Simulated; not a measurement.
YN (rock salt, Fm-3m), LDA (plane waves, PAW), all energies at zero smearing, with the estimated change up to a 700 eV cutoff added, with one set of potentials and settings (totals compare only within such a set). Cell of 2 atoms (1 Y, 1 N): -4123.250 eV.

```tsv
element	reference phase	E (eV/atom)
Y	P6_3/mmc, 2 atoms in the cell	-3745.5584
N	P4_2/mnm, 4 atoms in the cell	-373.6497
```

Formation energy per atom, worked out: (-4123.250 − 1×(-3745.5584) − 1×(-373.6497))/2 = -2.021 eV/atom (-195 kJ per mol of atoms), at 0 K, without zero-point energy or fitted corrections.

Measured, for comparison: ΔH_f (eV/atom) -1.55 [room temperature; 298 K; as given in Rico Friedrich, Stefano Curtarolo, The Journal of Chemical Physics (2024), arXiv:2310.18187] against -2.02. The calculation is for a static lattice.

The cell was relaxed with LDA under the symmetry of its start. The run is not spin-polarised. The references are the lowest solids computed at this level, not always the standard phases (solids in place of the gases).

Potentials: the later of the program's two PAW sets.
